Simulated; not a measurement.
Results of PBEsol-D3(BJ) (plane waves, PAW) for chalcopyrite AgGaSe2.

Run with plane-wave cutoff 520 eV, 8×8×8 k mesh, Fermi–Dirac smearing 0.01 eV, no spin polarisation, scalar-relativistic PAW data made under PBE.

The cell is scaled about its equilibrium volume:

Shape and atoms are relaxed at each volume.

```tsv
V (Å³/atom)	P (GPa)	direct gap at Γ (eV)	c (Å)	a (Å)
22.568	2.97	0.439	10.716	5.805
23.038	1.41	0.376	10.844	5.830
23.509	0.00	0.318	10.946	5.862
23.979	-1.25	0.263	11.042	5.894
24.449	-2.36	0.212	11.133	5.928
```

A straight line through the gaps at Γ against ln V gives a volume deformation potential dE_g(Γ)/d ln V of -2.8 eV: the gap at Γ widens under compression.

Measured, for comparison: band gap 1.83 eV (temperature not stated, no zero-point or thermal correction, direct or pseudo-direct at Γ; as tabulated in Ghosh et al. (2024), arXiv:2401.16805).

Note: the bulk modulus comes from volumes at which shape and atoms were relaxed.

Spin–orbit coupling is not included.
